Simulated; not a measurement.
# CH3FO2: trial inputs and their diagnosis

Aim: try 3 inputs for CH3FO2 as typed, read how each ends, and find what has to change.

Method: the settings change from run to run; program: unnamed code, Gaussian basis.

**1. The relaxed structure**

The geometry comes from an earlier relaxation with PBE0-D4 in a triple-zeta def2 set; it is a stationary point, not always the lowest conformer.

7 atoms, charge 0, spin multiplicity 1.

Atoms are counted from 1 here; the program's logs count them from 0.

Bond lengths: O1–C2 1.380 Å, O1–H5 0.962 Å, C2–O3 1.368 Å, C2–F4 1.359 Å, C2–H6 1.095 Å, O3–H7 0.966 Å. Angles: C2–O1–H5 107.9°, O1–C2–O3 113.2°, O1–C2–F4 104.6°, O1–C2–H6 113.3°, O3–C2–F4 110.7°, O3–C2–H6 106.9°, F4–C2–H6 108.2°, C2–O3–H7 107.6°.

**2. Input 1**

in.yaml

```yaml
crystal:
  periodic: [false, false, false]
  atoms:
    - {symbol: O, position_ang: [-0.699942, 0.051132, -1.006086]}
    - {symbol: C, position_ang: [-0.273583, -0.172771, 0.279195]}
    - {symbol: O, position_ang: [1.104085, 0.120618, 0.491901]}
    - {symbol: F, position_ang: [-0.573331, -1.378207, 0.589834]}
    - {symbol: H, position_ang: [-0.731268, 0.837185, 1.059543]}
    - {symbol: H, position_ang: [-0.731268, 0.537185, 1.009543]}
    - {symbol: H, position_ang: [1.581062, -0.367888, -0.176307]}
basis:
  gaussian: {orbitals: def2-SVPD}
hamiltonian: {xc: {name: wPBEh}}
scf: {lower_state_search: off}
output: {forces: true}
```

The run is started by

```sh
> dft run in.yaml --threads 2 --pin off --events-out ev --progress --plain --max-ram 4352MiB
```

The log of the run, shortened:

```text
Functional definition: wPBEh
  name "wPBEh"
  cite "Heyd, Scuseria & Ernzerhof, J. Chem. Phys. 118, 8207 (2003) doi:10.1063/1.1564060"
  cite "Krukau, Vydrov, Izmaylov & Scuseria, J. Chem. Phys. 125, 224106 (2006) doi:10.1063/1.2404663"
  cite "Heyd & Scuseria, J. Chem. Phys. 120, 7274 (2004) doi:10.1063/1.1668634"
  cite "Ernzerhof & Perdew, J. Chem. Phys. 109, 3313 (1998) doi:10.1063/1.476928"
  cite "Perdew, Burke & Ernzerhof, Phys. Rev. Lett. 77, 3865 (1996) doi:10.1103/PhysRevLett.77.3865"
  parent pbe
[...]
916 factors; their error is unknown
119 factors; integrals over basis functions are off by at most 3.4e-7 eV
[...]
mean field -7864.73027132 eV, -289.0235065652 hartree, gradient 1.2e-6 eV, S^2 0.000000; 0 other end points of the search recorded, 0 dependent functions left out
[...]
reference -7864.73031329 eV, -289.0235081077 hartree; 17, 17 occupied and 96, 96 virtual orbitals, 916 factors
Total energy: -7864.73031329 eV, -289.0235081077 hartree
Atom 0 at    -0.699942     0.051132    -1.006086 Å, force     1.366841     0.376733     6.955543 eV/Å
Atom 1 at    -0.273583    -0.172771     0.279195 Å, force     4.700549    -2.784050   -16.626249 eV/Å
Atom 2 at     1.104085     0.120618     0.491901 Å, force    -2.407655     0.362166     1.978936 eV/Å
Atom 3 at    -0.573331    -1.378207     0.589834 Å, force    -0.874379    -1.304870     3.369851 eV/Å
Atom 4 at    -0.731268     0.837185     1.059543 Å, force     0.032507   115.099645    19.932969 eV/Å
Atom 5 at    -0.731268     0.537185     1.009543 Å, force    -2.751788  -111.554818   -15.062950 eV/Å
Atom 6 at     1.581062    -0.367888    -0.176307 Å, force    -0.066075    -0.194806    -0.548099 eV/Å
Dipole moment:     0.167155     0.049914     0.672097 e Å
Checks for a lower state left out: stability, starts, cluster_reference, orbital_swaps, neighbouring_geometries, increment
```

It took 1.4 s on 2 threads of Arm Neoverse V1, shared host.

Diagnosis: It ended without an error, which proves nothing about the input. One atom was put on top of another. The shortest distance is 0.30 Å (H5–H6), against 0.96 Å in the relaxed molecule. Its coordinates are also moved off the relaxed structure. Its energy is no property of the relaxed molecule. To mend it, restore the atom's position.

**3. Input 2**

in.yaml

```yaml
crystal:
  periodic: [false, false, false]
  atoms:
    - {symbol: O, position_ang: [-0.645041, 0.104321, -1.002297]}
    - {symbol: C, position_ang: [-0.228573, -0.088073, 0.299733]}
    - {symbol: O, position_ang: [1.109261, 0.135702, 0.475783]}
    - {symbol: F, position_ang: [-0.537593, -1.383742, 0.569945]}
    - {symbol: H, position_ang: [-0.464330, 1.019366, -1.237604]}
    - {symbol: H, position_ang: [-0.755152, 0.546275, 1.020388]}
    - {symbol: H, position_ang: [1.582629, -0.401951, -0.171748]}
basis:
  gaussian: {orbitals: x2c-TZVPPall}
hamiltonian: {xc: {name: HF}}
correlation: {active_space: {window: {electrons: 40, orbitals: 30}}}
output: {forces: true}
```

Launched as before.

The log of the run:

```text
Functional definition: HF
  name "HF"
  cite "Fock, Z. Phys. 61, 126 (1930) doi:10.1007/BF01340294"
  parent pbe
  exchange = exact_x
  correlation = 0
1058 factors; integrals over basis functions are off by at most 6.1e-4 eV
mean field evaluation 1: about -7863.6296 eV, gradient 4.5e1 eV
mean field evaluation 2: about -7863.8244 eV, gradient 4.5e1 eV
mean field evaluation 4: about -7867.3170 eV, gradient 3.1e0 eV
mean field evaluation 8: about -7867.3574 eV, gradient 1.9e-1 eV
mean field -7867.35756342 eV, -289.1200577692 hartree, gradient 2.5e-6 eV, S^2 0.000000; 0 other end points of the search recorded, 0 dependent functions left out
reference -7867.35756342 eV, -289.1200577692 hartree; 17, 17 occupied and 149, 149 virtual orbitals, 1058 factors
Error: 40 electrons in 30 orbitals form no window around the highest filled level of the reference
```

It took 1.4 s on 2 threads of Arm Neoverse V1, shared host.

What is wrong: It ended in an error. The active space doesn't fit the electrons. Cure: choose a window whose electrons and orbitals fit the reference.

**4. Input 3**

in.yaml

```yaml
crystal:
  periodic: [false, false, false]
  atoms:
    - {symbol: O, position_ang: [-0.645041, 0.104321, -1.002297]}
    - {symbol: C, position_ang: [-0.228573, -0.088073, 0.299733]}
    - {symbol: O, position_ang: [1.109261, 0.135702, 0.475783]}
    - {symbol: F, position_ang: [-0.537593, -1.383742, 0.569945]}
    - {symbol: H, position_ang: [-0.464330, 1.019366, -1.237604]}
    - {symbol: H, position_ang: [-0.755152, 0.546275, 1.020388]}
    - {symbol: H, position_ang: [1.582629, -0.401951, -0.171748]}
basis:
  gaussian: {orbitals: def2-SVP, final_grid: {core_spheres: 1, valence_spheres: 1, degree: 3}}
hamiltonian: {xc: {name: wB97M-V}}
```

The command is unchanged.

The log of the run, shortened:

```text
Functional definition: wB97M-V
  name "wB97M-V"
  cite "Mardirossian & Head-Gordon, J. Chem. Phys. 144, 214110 (2016) doi:10.1063/1.4952647"
  cite "Becke, J. Chem. Phys. 107, 8554 (1997) doi:10.1063/1.475007"
  cite "Vydrov & Van Voorhis, J. Chem. Phys. 133, 244103 (2010) doi:10.1063/1.3521275"
  # Of w^i u^j: cxij and so on, Table III.
[...]
  gx(w, u) = 1 - cx + cx01*u + cx10*w
  gss(w, u) = css00 + css04*u^4 + css10*w + css20*w^2 + css43*w^4*u^3
  gos(w, u) = cos00 + cos10*w + (cos20 + cos21*u)*w^2 + (cos60 + cos61*u)*w^6
[...]
      + integral(e_c_pw_mod_opposite_spin*gos(b97_w_opposite, b97_u_opposite)) + vv10(b, c)
766 factors; their error is unknown
156 factors; integrals over basis functions are off by at most 9.2e-6 eV
[...]
mean field -7862.72626795 eV, -288.9498607998 hartree, gradient 5.7e-5 eV, S^2 0.000000; 0 other end points of the search recorded, 0 dependent functions left out
reference -7862.72629472 eV, -288.9498617837 hartree; 17, 17 occupied and 54, 54 virtual orbitals, 766 factors
Total energy: -7862.72629472 eV, -288.9498617837 hartree
```

Wall time 4.2 s (2 threads of Arm Neoverse V1, shared host).

What is wrong: It ended without an error, which proves nothing about the input. The integration grid is far too coarse. Its energy carries the error of the grid. Cure: drop final_grid and take the default grid.

**5. How the tries ended**

```
input             level                ended                                       cause   time
    1   wPBEh/def2-SVPD            converged          one atom was put on top of another  1.4 s
    2   HF/x2c-TZVPPall  stopped by an error  the active space doesn't fit the electrons  1.4 s
    3  wB97M-V/def2-SVP            converged      the integration grid is far too coarse  4.2 s
```

**Reading.** 2 converged, 1 stopped by an error. The dangerous case is the input that converges on a wrong geometry, charge, spin, basis or grid: often only a look at the input shows it.
